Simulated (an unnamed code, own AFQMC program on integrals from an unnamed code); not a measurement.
# CH₂Si (singlet): quantum Monte Carlo beside coupled cluster at distance Si1–C2 = 1.352 Å, cc-pVDZ, part 2 of 2

unnamed code, Gaussian basis, and an in-house AFQMC program on its integrals; all values are calculated; cc-pVDZ, frozen cores. The steps go on from the part before.

## 13. Phaseless AFQMC, CISD trial on RHF (settings varied)

It reads the integrals that the CCSD(T) run on this determinant wrote.

Launch:

```sh
afqmc ham --method phaseless --trial cisd --walkers 80 --populations 1 --least-time 40 --time-step 0.005 --steps-per-block 10 --equilibration-blocks 120 --max-blocks 1200 --target-error 0.00076 --factor-cut 1e-06 --seed 1861 --taylor-order 4
```

The log of the run:

```text
orbitals 36  electrons 5 5  factors 332 of 402
reference energy -327.72576317 Eh
CCSD correlation -0.23719032 Eh in 9 cycles, weight of the determinant in the CISD state 0.8801
energy of the start -327.962954 Eh
 block  time / (1/Eh)  mean weight  energy / Eh
     1     0.050  0.9991  -327.961400
     2     0.100  1.0014  -327.960471
     3     0.150  0.9976  -327.959915
     4     0.200  0.9991  -327.959963
     5     0.250  1.0002  -327.960063
     6     0.300  0.9998  -327.959989
     7     0.350  1.0010  -327.960019
     8     0.400  1.0010  -327.960296
     9     0.450  1.0001  -327.960300
    10     0.500  0.9979  -327.961039
    24     1.200  0.9984  -327.967125
    47     2.350  1.0016  -327.976614
    70     3.500  0.9992  -327.966399
    93     4.650  1.0018  -327.969866
   116     5.800  0.9988  -327.966824
   139     6.950  1.0004  -327.969606
   162     8.100  1.0016  -327.970534
   185     9.250  0.9977  -327.976226
   208    10.400  1.0010  -327.966673
   231    11.550  1.0010  -327.968506
   254    12.700  1.0018  -327.970349
   277    13.850  0.9985  -327.968077
   300    15.000  0.9984  -327.972836
   323    16.150  0.9999  -327.978345
   346    17.300  1.0006  -327.971026
   369    18.450  0.9995  -327.985133
   392    19.600  1.0005  -327.965685
   415    20.750  1.0007  -327.977001
   438    21.900  1.0004  -327.974091
   461    23.050  0.9989  -327.969983
   484    24.200  1.0003  -327.970470
   507    25.350  0.9995  -327.968698
   530    26.500  1.0001  -327.971709
   553    27.650  0.9999  -327.971298
   576    28.800  0.9997  -327.973929
   599    29.950  0.9990  -327.971247
   622    31.100  1.0012  -327.968254
   645    32.250  1.0010  -327.977347
   668    33.400  0.9994  -327.973439
   691    34.550  0.9987  -327.968491
   714    35.700  1.0015  -327.972889
   737    36.850  1.0005  -327.974664
   760    38.000  0.9997  -327.970895
   783    39.150  0.9978  -327.969945
   806    40.300  0.9996  -327.969743
   829    41.450  1.0012  -327.971171
   852    42.600  0.9985  -327.982614
   875    43.750  1.0000  -327.967143
   898    44.900  0.9987  -327.965108
blocks merged  error / Eh  count
     1  0.000132  800
     2  0.000179  400
     4  0.000231  200
     8  0.000289  100
    16  0.000324  50
    32  0.000296  25
    64  0.000290  12
energy -327.971214 +/- 0.000324 Eh
```

Energy -8924.5514 ± 0.0088 eV. Caveats: constraint bias not in the error.

## 14. Free-projection AFQMC, CID trial on RHF (settings varied)

It reads the integrals that the CCSD(T) run on this determinant wrote.

Launch:

```sh
afqmc ham --method free --trial cid --walkers 100 --time-step 0.01 --max-blocks 30 --target-error 0.00076 --factor-cut 1e-05 --seed 1303 --times 0.0,0.4,0.8,1.6,2.4 --taylor-order 8
```

The log of the run:

```text
orbitals 36  electrons 5 5  factors 287 of 402
reference energy -327.72576317 Eh
CCSD correlation -0.23719023 Eh in 9 cycles, weight of the determinant in the CISD state 0.8801
repeat  energy at the last time / Eh  error
    10  -327.971191  0.000457
    20  -327.970692  0.000467
    30  -327.971362  0.000410
time / (1/Eh)  energy / Eh  error  mean overlap
  0.00  -327.962600  0.000346  1.1316
  0.40  -327.968944  0.000271  1.1194
  0.80  -327.969960  0.000343  1.1247
  1.60  -327.971508  0.000406  1.1221
  2.40  -327.971362  0.000410  1.1197
energy -327.971362 +/- 0.000410 Eh
```

Energy -8924.5554 ± 0.0112 eV. Caveats: remainder of the start not in the error.

## 15. UHF

The input, in.yaml:

```yaml
crystal:
  periodic: [false, false, false]
  atoms:
    - {symbol: Si, position_ang: [0.000000, 0.000000, 0.479117]}
    - {symbol: C, position_ang: [0.000000, 0.000000, -0.872883]}
    - {symbol: H, position_ang: [0.000000, -0.909276, -1.474451]}
    - {symbol: H, position_ang: [0.000000, 0.909276, -1.474451]}
basis:
  gaussian: {orbitals: cc-pVDZ}
magnetization: {spin_polarized: true, initial_magnetization: 0}
hamiltonian: {xc: hf}
output: {orbitals: {seedname: orbitals}}
```

Launch:

```sh
dft run in.yaml --threads 1 --pin off --events-out ev --progress --plain --max-ram 1382MiB
```

The log of the run:

```text
Functional definition: HF
  name "HF"
  cite "Fock, Z. Phys. 61, 126 (1930) doi:10.1007/BF01340294"
  parent pbe
  exchange = exact_x
  correlation = 0
402 factors; integrals over basis functions are off by at most 9.6e-4 eV
mean field evaluation 1: about -8915.1010 eV, gradient 2.3e1 eV
mean field evaluation 2: about -8915.1749 eV, gradient 2.3e1 eV
mean field evaluation 4: about -8917.8388 eV, gradient 1.5e0 eV
mean field evaluation 8: about -8917.8721 eV, gradient 1.1e-1 eV
mean field evaluation 16: about -8916.9341 eV, gradient 4.7e0 eV
mean field evaluation 32: about -8908.4002 eV, gradient 1.2e1 eV
mean field -8917.87232441 eV, -327.7257631712 hartree, gradient 1.0e-5 eV, S^2 0.000000; 0 other end points of the search recorded, 0 dependent functions left out
reference -8917.87232441 eV, -327.7257631712 hartree; 11, 11 occupied and 31, 31 virtual orbitals, 402 factors
Total energy: -8917.87232441 eV, -327.7257631712 hartree
```

Run time: 0.3 s. Hardware: 1 thread of AMD EPYC 7R13 (Zen 3), shared host.

From the report: ⟨S²⟩ of the determinant 0.000 (pure singlet: 0.00).

## 16. All levels side by side

On the RHF determinant, counted from CCSDT(Q) (a yardstick, not exact):

```tsv
level	energy (eV)	from CCSDT(Q) (meV)	statistical error (meV)
HF	-8917.8723	+6698.5	
MP2	-8923.5784	+992.5	
CCSD	-8924.3266	+244.3	
CCSD(T)	-8924.5354	+35.5	
CCSDT(Q)	-8924.5709	0.0	
Phaseless AFQMC, CISD trial, step 0.005, 70 walkers	-8924.5524	+18.5	10.1
Phaseless AFQMC, single-determinant trial, step 0.005, 140 walkers	-8924.7319	-161.1	53.1
Free-projection AFQMC, CISD trial, step 0.03, 70 walkers	-8924.5772	-6.3	12.3
Phaseless AFQMC, CISD trial, step 0.005, 80 walkers	-8924.5514	+19.5	8.8
Free-projection AFQMC, CID trial, step 0.01, 100 walkers	-8924.5554	+15.5	11.2
```

The functionals' totals stand on their own zeros and serve differences with other points: PBE -8934.917 eV; r2SCAN -8939.012 eV; PBE0 -8935.850 eV; B3LYP -8941.182 eV; wB97M-V -8939.618 eV; B2PLYP -8935.889 eV.

## 17. What came out

The summary covers parts 1 to 2.

```
                                                      quantity              value
                                  CCSD(T) on RHF from CCSDT(Q)          +35.5 meV
              Phaseless AFQMC, CISD trial on RHF from CCSDT(Q)   +18.5 ± 10.1 meV
Phaseless AFQMC, single-determinant trial on RHF from CCSDT(Q)  -161.1 ± 53.1 meV
        Free-projection AFQMC, CISD trial on RHF from CCSDT(Q)    -6.3 ± 12.3 meV
```

What this shows: On RHF the phaseless walk with the CISD trial lies +18.5 meV from CCSDT(Q), within three error bars. Free projection has no constraint; at the last time it gives -6.3 ± 12.3 meV. Error bars are statistical and leave out the constraint, the time step and what remains of the start.
